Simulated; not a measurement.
# SiN (doublet): the correlation ladder at distance Si1–N2 = 1.375 Å, cc-pVDZ

Aim: climb from Hartree-Fock through coupled cluster and multireference methods for SiN (doublet) at one geometry and basis, and see what each rung misses.

Method: cc-pVDZ, core rule «outside noble gas», up to 6 orbitals frozen; program: unnamed code, Gaussian basis.

To be run: UHF; CCSD(T) on ROHF; CCSD(T) on UHF; BCCD(T) on ROHF; CISD; CCSDT(Q) on ROHF; CCSDT(Q) on UHF; CASSCF and MRCISD+Q, 3 electrons in 3 orbitals; CASSCF and NEVPT2, 3 electrons in 3 orbitals; CASSCF and MRCISD+Q, 9 electrons in 8 orbitals; CASSCF and NEVPT2, 9 electrons in 8 orbitals.

24 further runs of the same task are left out: 6 for a known fault of the program, 14 that didn't finish, 4 set aside as unsound or not needed.

## (1) The system

The geometry derives from a PBE0/def2-TZVP stationary point (not a proven minimum). One bond is set to the value named and the two fragments are kept rigid.

2 atoms, charge 0, spin multiplicity 2.

Atoms are counted from 1 here; the program's logs count them from 0.

Bond lengths: Si1–N2 1.375 Å.

In the tables R marks a restricted open-shell determinant and U an unrestricted one; 'pair' is the active space of 3 electrons in 3 orbitals; 'valence' is the active space of 9 electrons in 8 orbitals; energies count from the table's Hartree-Fock row.

## (2) UHF

Contents of in.yaml:

```yaml
crystal:
  periodic: [false, false, false]
  atoms:
    - {symbol: Si, position_ang: [0.000000, 0.000000, 0.000000]}
    - {symbol: N, position_ang: [0.000000, 0.000000, 1.375000]}
basis:
  gaussian: {orbitals: cc-pVDZ}
magnetization: {spin_polarized: true, initial_magnetization: 1}
hamiltonian: {xc: hf}
output: {orbitals: {seedname: orbitals}}
```

Started as:

```
dft run in.yaml --threads 1 --pin off --events-out ev --progress --plain --max-ram 2393MiB
```

Log:

```text
Functional definition: HF
  name "HF"
  cite "Fock, Z. Phys. 61, 126 (1930) doi:10.1007/BF01340294"
  parent pbe
  exchange = exact_x
  correlation = 0
321 factors; integrals over basis functions are off by at most 8.7e-4 eV
mean field evaluation 1: about -9333.1042 eV, gradient 3.2e1 eV
mean field evaluation 2: about -9333.1101 eV, gradient 3.2e1 eV
mean field evaluation 4: about -9338.7318 eV, gradient 3.3e0 eV
mean field evaluation 8: about -9339.3926 eV, gradient 4.1e-1 eV
mean field evaluation 16: about -9335.9999 eV, gradient 1.7e1 eV
mean field evaluation 32: about -9338.9016 eV, gradient 6.8e-1 eV
mean field evaluation 64: about -9331.7084 eV, gradient 2.2e1 eV
mean field -9339.40103453 eV, -343.2166575454 hartree, gradient 2.5e-5 eV, S^2 0.840374; 2 other end points of the search recorded, 0 dependent functions left out
reference -9339.40103453 eV, -343.2166575454 hartree; 11, 10 occupied and 21, 22 virtual orbitals, 321 factors
Total energy: -9339.40103453 eV, -343.2166575454 hartree
```

Run time: 0.9 s. Hardware: 1 thread of Arm Neoverse V1, shared host.

From the report: ⟨S²⟩ of the determinant 0.840 (pure doublet: 0.75).

## (3) CCSD(T) on ROHF

Contents of in.yaml:

```yaml
crystal:
  periodic: [false, false, false]
  atoms:
    - {symbol: Si, position_ang: [0.000000, 0.000000, 0.000000]}
    - {symbol: N, position_ang: [0.000000, 0.000000, 1.375000]}
basis:
  gaussian: {orbitals: cc-pVDZ}
magnetization: {spin_polarized: false, initial_magnetization: 1}
correlation: {method: ccsd_t, electrons: outside_noble_gas}
output: {forces: true}
```

The command is unchanged.

Log:

```text
Functional definition: HF
  name "HF"
  cite "Fock, Z. Phys. 61, 126 (1930) doi:10.1007/BF01340294"
  parent pbe
  exchange = exact_x
  correlation = 0
321 factors; integrals over basis functions are off by at most 8.7e-4 eV
mean field evaluation 1: about -9332.8447 eV, gradient 4.3e1 eV
mean field evaluation 2: about -9332.8507 eV, gradient 4.3e1 eV
mean field evaluation 4: about -9338.5396 eV, gradient 2.7e0 eV
mean field evaluation 8: about -9339.1008 eV, gradient 1.7e0 eV
mean field evaluation 16: about -9332.8447 eV, gradient 4.3e1 eV
mean field evaluation 32: about -9338.6463 eV, gradient 1.1e-6 eV
mean field evaluation 64: about -9338.6331 eV, gradient 2.0e0 eV
mean field evaluation 96: about -9332.1525 eV, gradient 3.3e1 eV
mean field evaluation 128: about -9330.7799 eV, gradient 1.4e-1 eV
mean field evaluation 160: about -9338.6260 eV, gradient 1.2e0 eV
mean field -9339.19685450 eV, -343.2091540678 hartree, gradient 4.5e-6 eV, S^2 0.750000; 7 other end points of the search recorded, 0 dependent functions left out
mean field evaluation 192: about -9339.2090 eV, gradient 1.7e0 eV
mean field evaluation 224: about -9334.3017 eV, gradient 1.7e0 eV
determinant -9339.19685450 eV, -343.2091540678 hartree, with singles and doubles -9345.67420153 eV, -343.4471921807 hartree
determinant -9338.64627899 eV, -343.1889207910 hartree, with singles and doubles -9344.56773283 eV, -343.4065302060 hartree
6 core orbitals not correlated: weight in the atoms' cores, before any rotation towards them, 1.000 or more for the frozen orbitals, at most 0.000 for the correlated occupied ones
reference -9339.19685450 eV, -343.2091540678 hartree; 5, 4 occupied and 21, 22 virtual orbitals, 321 factors
second order -5.66077203 eV of doubles, -0.08309553 eV of singles
cycle   1  -6.47519920 eV  change    2.1e-3 eV  update   5.1e-3
cycle   2  -6.47837716 eV  change   -3.2e-3 eV  update   3.4e-3
cycle   3  -6.47891259 eV  change   -5.4e-4 eV  update   2.5e-3
cycle   4  -6.48158946 eV  change   -2.7e-3 eV  update   1.1e-3
cycle   5  -6.48390540 eV  change   -2.3e-3 eV  update   4.1e-4
cycle   6  -6.48432868 eV  change   -4.2e-4 eV  update   1.8e-4
cycle   7  -6.48426202 eV  change    6.7e-5 eV  update   6.6e-5
cycle   8  -6.48429997 eV  change   -3.8e-5 eV  update   2.5e-5
cycle   9  -6.48431370 eV  change   -1.4e-5 eV  update   9.1e-6
cycle  10  -6.48431908 eV  change   -5.4e-6 eV  update   3.0e-6
cycle  11  -6.48432076 eV  change   -1.7e-6 eV  update   1.3e-6
cycle  12  -6.48432041 eV  change    3.5e-7 eV  update   4.2e-7
cycle  13  -6.48432031 eV  change    9.5e-8 eV  update   2.0e-7
perturbative correction -0.28287494 eV, -0.0103954624 hartree
the calculation of the forces begins
Total energy: -9345.96404975 eV, -343.4578439065 hartree
Atom 0 at     0.000000     0.000000     0.000000 Å, force    -0.000000    -0.000000   -18.682548 eV/Å
Atom 1 at     0.000000     0.000000     1.375000 Å, force     0.000000    -0.000000    18.682548 eV/Å
Dipole moment:     0.000000     0.000000    -0.352075 e Å
```

Wall time 1.7 s (1 thread of Arm Neoverse V1, shared host).

From the report: correlation -6.7672 eV; T1 0.065; largest double amplitude 0.08.

## (4) CCSD(T) on UHF

Edit in.yaml of step 3 so:

```diff
@@ -7,3 +7,3 @@
   gaussian: {orbitals: cc-pVDZ}
-magnetization: {spin_polarized: false, initial_magnetization: 1}
+magnetization: {spin_polarized: true, initial_magnetization: 1}
 correlation: {method: ccsd_t, electrons: outside_noble_gas}
```

Launched as before.

Log:

```text
Functional definition: HF
  name "HF"
  cite "Fock, Z. Phys. 61, 126 (1930) doi:10.1007/BF01340294"
  parent pbe
  exchange = exact_x
  correlation = 0
321 factors; integrals over basis functions are off by at most 8.7e-4 eV
mean field evaluation 1: about -9333.1042 eV, gradient 3.2e1 eV
mean field evaluation 2: about -9333.1101 eV, gradient 3.2e1 eV
mean field evaluation 4: about -9338.7318 eV, gradient 3.3e0 eV
mean field evaluation 8: about -9339.3926 eV, gradient 4.1e-1 eV
mean field evaluation 16: about -9331.0237 eV, gradient 3.9e1 eV
mean field evaluation 32: about -9338.7868 eV, gradient 8.1e-1 eV
mean field evaluation 64: about -9339.2505 eV, gradient 3.6e0 eV
mean field evaluation 96: about -9338.7220 eV, gradient 2.6e-1 eV
mean field evaluation 128: about -9333.8965 eV, gradient 7.7e-4 eV
mean field evaluation 160: about -9334.4098 eV, gradient 5.5e-2 eV
mean field evaluation 192: about -9334.4613 eV, gradient 1.3e-1 eV
mean field evaluation 224: about -9334.4108 eV, gradient 4.1e-4 eV
mean field evaluation 256: about -9336.1604 eV, gradient 1.0e1 eV
mean field evaluation 288: about -9333.8910 eV, gradient 1.3e-1 eV
mean field evaluation 320: about -9331.7580 eV, gradient 8.1e-1 eV
mean field evaluation 352: about -9332.8898 eV, gradient 4.3e0 eV
mean field evaluation 384: about -9332.7258 eV, gradient 3.6e-4 eV
mean field evaluation 416: about -9338.7169 eV, gradient 4.3e-2 eV
mean field evaluation 448: about -9338.7516 eV, gradient 2.5e0 eV
mean field evaluation 480: about -9334.0546 eV, gradient 3.9e0 eV
mean field -9339.40103453 eV, -343.2166575454 hartree, gradient 8.8e-6 eV, S^2 0.840374; 7 other end points of the search recorded, 0 dependent functions left out
determinant -9339.40103453 eV, -343.2166575454 hartree, with singles and doubles -9345.67437874 eV, -343.4471986931 hartree
determinant -9338.72410316 eV, -343.1917807767 hartree, with singles and doubles -9344.57007620 eV, -343.4066163234 hartree
6 core orbitals not correlated: weight in the atoms' cores, before any rotation towards them, 1.000 or more for the frozen orbitals, at most 0.000 for the correlated occupied ones
reference -9339.40103453 eV, -343.2166575454 hartree; 5, 4 occupied and 21, 22 virtual orbitals, 321 factors
second order -5.49679375 eV of doubles, -0.00000000 eV of singles
cycle   1  -6.27120878 eV  change    2.1e-3 eV  update   4.4e-3
cycle   2  -6.27402696 eV  change   -2.8e-3 eV  update   2.9e-3
cycle   3  -6.27438982 eV  change   -3.6e-4 eV  update   2.1e-3
cycle   4  -6.27692224 eV  change   -2.5e-3 eV  update   9.9e-4
cycle   5  -6.27892341 eV  change   -2.0e-3 eV  update   3.3e-4
cycle   6  -6.27917588 eV  change   -2.5e-4 eV  update   1.4e-4
cycle   7  -6.27919047 eV  change   -1.5e-5 eV  update   6.4e-5
cycle   8  -6.27925408 eV  change   -6.4e-5 eV  update   2.8e-5
cycle   9  -6.27929408 eV  change   -4.0e-5 eV  update   1.3e-5
cycle  10  -6.27930827 eV  change   -1.4e-5 eV  update   4.6e-6
cycle  11  -6.27931119 eV  change   -2.9e-6 eV  update   2.0e-6
cycle  12  -6.27931008 eV  change    1.1e-6 eV  update   5.1e-7
cycle  13  -6.27930997 eV  change    1.1e-7 eV  update   1.8e-7
perturbative correction -0.27340740 eV, -0.0100475365 hartree
the calculation of the forces begins
Total energy: -9345.95375189 eV, -343.4574654669 hartree
Atom 0 at     0.000000     0.000000     0.000000 Å, force     0.000000     0.000000   -18.599161 eV/Å
Atom 1 at     0.000000     0.000000     1.375000 Å, force    -0.000000     0.000000    18.599161 eV/Å
Dipole moment:     0.000000     0.000000    -0.355644 e Å
```

Wall time 2.2 s (1 thread of Arm Neoverse V1, shared host).

From the report: ⟨S²⟩ of the determinant 0.840 (pure doublet: 0.75); correlation -6.5527 eV; T1 0.061; largest double amplitude 0.08.

## (5) BCCD(T) on ROHF

Contents of in.yaml:

```yaml
crystal:
  periodic: [false, false, false]
  atoms:
    - {symbol: Si, position_ang: [0.000000, 0.000000, 0.000000]}
    - {symbol: N, position_ang: [0.000000, 0.000000, 1.375000]}
basis:
  gaussian: {orbitals: cc-pVDZ}
magnetization: {spin_polarized: false, initial_magnetization: 1}
correlation: {method: bccd_t, electrons: outside_noble_gas}
```

Launched as before.

Log:

```text
Functional definition: HF
  name "HF"
  cite "Fock, Z. Phys. 61, 126 (1930) doi:10.1007/BF01340294"
  parent pbe
  exchange = exact_x
  correlation = 0
321 factors; integrals over basis functions are off by at most 8.7e-4 eV
mean field evaluation 1: about -9332.8447 eV, gradient 4.3e1 eV
mean field evaluation 2: about -9332.8507 eV, gradient 4.3e1 eV
mean field evaluation 4: about -9338.5396 eV, gradient 2.7e0 eV
mean field evaluation 8: about -9339.1008 eV, gradient 1.7e0 eV
mean field evaluation 16: about -9332.8447 eV, gradient 4.3e1 eV
mean field evaluation 32: about -9338.6463 eV, gradient 1.1e-6 eV
mean field evaluation 64: about -9338.6331 eV, gradient 2.0e0 eV
mean field evaluation 96: about -9332.1525 eV, gradient 3.3e1 eV
mean field evaluation 128: about -9330.7799 eV, gradient 1.4e-1 eV
mean field evaluation 160: about -9338.6260 eV, gradient 1.2e0 eV
mean field -9339.19685450 eV, -343.2091540678 hartree, gradient 4.5e-6 eV, S^2 0.750000; 7 other end points of the search recorded, 0 dependent functions left out
mean field evaluation 192: about -9339.2090 eV, gradient 1.7e0 eV
mean field evaluation 224: about -9334.3017 eV, gradient 1.7e0 eV
determinant -9339.19685450 eV, -343.2091540678 hartree, with singles and doubles -9345.67420153 eV, -343.4471921807 hartree
determinant -9338.64627899 eV, -343.1889207910 hartree, with singles and doubles -9344.56773283 eV, -343.4065302060 hartree
6 core orbitals not correlated: weight in the atoms' cores, before any rotation towards them, 1.000 or more for the frozen orbitals, at most 0.000 for the correlated occupied ones
reference -9339.19685450 eV, -343.2091540678 hartree; 5, 4 occupied and 21, 22 virtual orbitals, 321 factors
second order -5.66077203 eV of doubles, -0.08309553 eV of singles
cycle   1  -6.40828643 eV  change    6.9e-2 eV  update   3.1e-2
cycle   2  -6.44440425 eV  change   -3.6e-2 eV  update   9.9e-3
cycle   3  -6.43336766 eV  change    1.1e-2 eV  update   6.9e-3
cycle   4  -6.42399655 eV  change    9.4e-3 eV  update   4.8e-3
cycle   5  -6.42037712 eV  change    3.6e-3 eV  update   3.2e-3
cycle   6  -6.41900142 eV  change    1.4e-3 eV  update   1.5e-3
cycle   7  -6.41819196 eV  change    8.1e-4 eV  update   5.7e-4
cycle   8  -6.41808930 eV  change    1.0e-4 eV  update   2.3e-4
cycle   9  -6.41811430 eV  change   -2.5e-5 eV  update   1.1e-4
cycle  10  -6.41813038 eV  change   -1.6e-5 eV  update   5.2e-5
cycle  11  -6.41815463 eV  change   -2.4e-5 eV  update   2.4e-5
cycle  12  -6.41815307 eV  change    1.6e-6 eV  update   1.0e-5
perturbative correction -0.35405894 eV, -0.0130114262 hartree
Total energy: -9345.96906651 eV, -343.4580282689 hartree
```

Run time: 1.3 s. Hardware: 1 thread of Arm Neoverse V1, shared host.

From the report: correlation -6.7722 eV; largest double amplitude 0.08.

## (6) CISD

Edit in.yaml of step 5 so:

```diff
@@ -8,2 +8,2 @@
 magnetization: {spin_polarized: false, initial_magnetization: 1}
-correlation: {method: bccd_t, electrons: outside_noble_gas}
+correlation: {active_space: {ras: {orbitals: [4, 1, 21], electrons: 9, max_holes: 2, max_particles: 2}, fixed_orbitals: true}}
```

Same command.

Log:

```text
Functional definition: HF
  name "HF"
  cite "Fock, Z. Phys. 61, 126 (1930) doi:10.1007/BF01340294"
  parent pbe
  exchange = exact_x
  correlation = 0
321 factors; integrals over basis functions are off by at most 8.7e-4 eV
mean field evaluation 1: about -9332.8447 eV, gradient 4.3e1 eV
mean field evaluation 2: about -9332.8507 eV, gradient 4.3e1 eV
mean field evaluation 4: about -9338.5396 eV, gradient 2.7e0 eV
mean field evaluation 8: about -9339.1008 eV, gradient 1.7e0 eV
mean field evaluation 16: about -9338.1792 eV, gradient 1.4e1 eV
mean field evaluation 32: about -9339.1966 eV, gradient 2.3e-1 eV
mean field -9339.19685450 eV, -343.2091540678 hartree, gradient 4.5e-6 eV, S^2 0.750000; 7 other end points of the search recorded, 0 dependent functions left out
reference -9339.19685450 eV, -343.2091540678 hartree; 11, 10 occupied and 21, 22 virtual orbitals, 321 factors
state -9345.13978306 eV, -343.4275526643 hartree
Total energy: -9345.13978306 eV, -343.4275526643 hartree
```

Run time: 1.5 s. Hardware: 1 thread of Arm Neoverse V1, shared host.

From the report: 4,970 determinants.

## (7) CCSDT(Q) on ROHF

Edit in.yaml of step 6 so:

```diff
@@ -8,2 +8,2 @@
 magnetization: {spin_polarized: false, initial_magnetization: 1}
-correlation: {active_space: {ras: {orbitals: [4, 1, 21], electrons: 9, max_holes: 2, max_particles: 2}, fixed_orbitals: true}}
+correlation: {method: ccsdt_q, electrons: outside_noble_gas}
```

Launched as before.

Log:

```text
Functional definition: HF
  name "HF"
  cite "Fock, Z. Phys. 61, 126 (1930) doi:10.1007/BF01340294"
  parent pbe
  exchange = exact_x
  correlation = 0
576 factors; integrals over basis functions are off by at most 1.9e-7 eV
mean field evaluation 1: about -9332.8443 eV, gradient 4.3e1 eV
mean field evaluation 2: about -9332.8507 eV, gradient 4.3e1 eV
mean field evaluation 4: about -9338.5398 eV, gradient 2.7e0 eV
mean field evaluation 8: about -9339.1011 eV, gradient 1.7e0 eV
mean field evaluation 16: about -9332.8443 eV, gradient 4.3e1 eV
mean field evaluation 32: about -9338.6464 eV, gradient 1.1e-6 eV
mean field evaluation 64: about -9338.6333 eV, gradient 2.0e0 eV
mean field evaluation 96: about -9332.1527 eV, gradient 3.3e1 eV
mean field evaluation 128: about -9330.7801 eV, gradient 1.4e-1 eV
mean field evaluation 160: about -9338.6261 eV, gradient 1.2e0 eV
mean field -9339.19699019 eV, -343.2091590545 hartree, gradient 4.7e-6 eV, S^2 0.750000; 7 other end points of the search recorded, 0 dependent functions left out
mean field evaluation 192: about -9339.2092 eV, gradient 1.7e0 eV
mean field evaluation 224: about -9334.3020 eV, gradient 1.7e0 eV
determinant -9339.19699019 eV, -343.2091590545 hartree, with singles and doubles -9345.67434621 eV, -343.4471974978 hartree
determinant -9338.64641974 eV, -343.1889259636 hartree, with singles and doubles -9344.56788674 eV, -343.4065358621 hartree
6 core orbitals not correlated: weight in the atoms' cores, before any rotation towards them, 1.000 or more for the frozen orbitals, at most 0.000 for the correlated occupied ones
reference -9339.19699019 eV, -343.2091590545 hartree; 5, 4 occupied and 21, 22 virtual orbitals, 576 factors
second order -5.66078442 eV of doubles, -0.08309567 eV of singles
cycle   1  -5.97907024 eV  change   -2.3e-1 eV  update   1.2e-1
cycle   2  -6.38520165 eV  change   -4.1e-1 eV  update   6.2e-2
cycle   3  -6.72686158 eV  change   -3.4e-1 eV  update   4.5e-2
cycle   4  -6.74026318 eV  change   -1.3e-2 eV  update   2.6e-2
cycle   5  -6.76325235 eV  change   -2.3e-2 eV  update   1.8e-2
cycle   6  -6.80453098 eV  change   -4.1e-2 eV  update   1.0e-2
cycle   7  -6.80215231 eV  change    2.4e-3 eV  update   4.7e-3
cycle   8  -6.80664906 eV  change   -4.5e-3 eV  update   2.3e-3
cycle   9  -6.80732010 eV  change   -6.7e-4 eV  update   1.1e-3
cycle  10  -6.80636264 eV  change    9.6e-4 eV  update   6.0e-4
cycle  11  -6.80720319 eV  change   -8.4e-4 eV  update   3.9e-4
cycle  12  -6.80693377 eV  change    2.7e-4 eV  update   2.0e-4
cycle  13  -6.80687243 eV  change    6.1e-5 eV  update   9.9e-5
cycle  14  -6.80693723 eV  change   -6.5e-5 eV  update   5.0e-5
cycle  15  -6.80689627 eV  change    4.1e-5 eV  update   2.5e-5
cycle  16  -6.80690575 eV  change   -9.5e-6 eV  update   1.6e-5
cycle  17  -6.80689464 eV  change    1.1e-5 eV  update   9.4e-6
cycle  18  -6.80689830 eV  change   -3.7e-6 eV  update   4.0e-6
cycle  19  -6.80690120 eV  change   -2.9e-6 eV  update   1.9e-6
cycle  20  -6.80690159 eV  change   -3.9e-7 eV  update   6.9e-7
perturbative correction -0.03661056 eV, -0.0013454132 hartree
Total energy: -9346.04050234 eV, -343.4606534872 hartree
```

Wall time 7 s (1 thread of Arm Neoverse V1, shared host).

From the report: correlation -6.8435 eV; T1 0.069; largest double amplitude 0.10.

(Part 1 of 2 ends here.)
